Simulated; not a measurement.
According to DFT-r²SCAN with PAW potentials, CuCl in the zinc blende structure (F-43m) relaxes to a = 5.357 Å. Cu has 4 nearest neighbours from 2.32 Å (tetrahedral); Cl has 4 nearest neighbours from 2.32 Å (tetrahedral). Its formation energy from the elements is -0.50 eV/atom, with no fitted shifts.

The Kohn–Sham gap is 0.96 eV (direct). The valence maximum lies at Γ and the conduction minimum at Γ. HSE06 on the same cell gives 2.40 eV. The electron mass is 0.27 mₑ (isotropic).

The bulk modulus is 56.9 GPa. The relaxed-ion elastic constants in GPa are C11 = 64.0, C12 = 53.3, C44 = 13.3. The elastic constants imply a Debye temperature near 185 K. Perturbation theory gives ε∞ = 4.50. Letting the ions move raises it to ε0 = 6.99. Born charges are Cu +1.03, Cl -1.03 e. The phonon dispersion is stable (no imaginary branch). Without the LO–TO term the highest mode at Γ lies at 155 cm⁻¹. Bader charges are Cu +0.64, Cl -0.64 e.

Measured, for comparison: gap (eV) 3.39 [0 K or low temperature; 2 K; as given in arXiv:1206.3780] against 0.96; HSE06 2.40; a (Å) 5.409 [0 K or low temperature; extrapolated to low temperature; as given in arXiv:1206.3780] against 5.357; B₀ (GPa) 38.1 [temperature not stated; as given in Abhijith M. Gopakumar, M. K. Gupta, R. Mittal et al., Physical Chemistry Chemical Physics (2017), arXiv:1612.07068] against 56.9. The calculation is for a static lattice.

The cell was relaxed with r²SCAN under the symmetry of its start. No spin polarisation was allowed. The references are the lowest solids computed at this level, not always the standard phases (solids in place of the gases).

Potentials: the earlier of the program's two PAW sets. The files were generated under PBE; for other functionals the program regenerates the frozen cores, and for LDA and PBEsol the local potential too.
